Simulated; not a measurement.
Rock-salt AgBr was calculated with r²SCAN-D4 (plane waves, PAW).

Settings: plane-wave cutoff 560 eV, 10×10×10 k mesh, Fermi–Dirac smearing 0.01 eV, no spin polarisation, scalar-relativistic PAW data made under PBE.

Results at a series of volumes:

```tsv
V (Å³/atom)	E − E_lowest (meV/atom)	P (GPa)
22.356	14.58	3.50
22.832	6.19	2.18
23.307	1.48	1.02
23.783	0.00	-0.01
24.259	1.39	-0.91
24.734	5.30	-1.71
25.210	11.44	-2.41
```

Q: Estimate the bulk modulus and its pressure derivative from these points.

A: V0 = 23.780 Å³/atom, B0 = 48.1 GPa, B′ = 5.2 (fit to the energies at full precision).

Measured, for comparison: bulk modulus 43.8 GPa (195 K, not corrected to a static lattice; as tabulated in Jochym and Parlinski (2001), arXiv:1301.6254); equilibrium volume per atom 24.04 Å³/atom (temperature not stated, not corrected to a static lattice; as tabulated in Jana et al. (2018), arXiv:1803.03840). Computed (rounded) less measured: bulk modulus +10 %, equilibrium volume per atom -1.1 %. A static lattice is as a rule a little smaller and stiffer than an uncorrected measurement, which narrows the difference in the bulk modulus, equilibrium volume per atom and would widen misses of the other sign.

Computed values are for the static lattice.
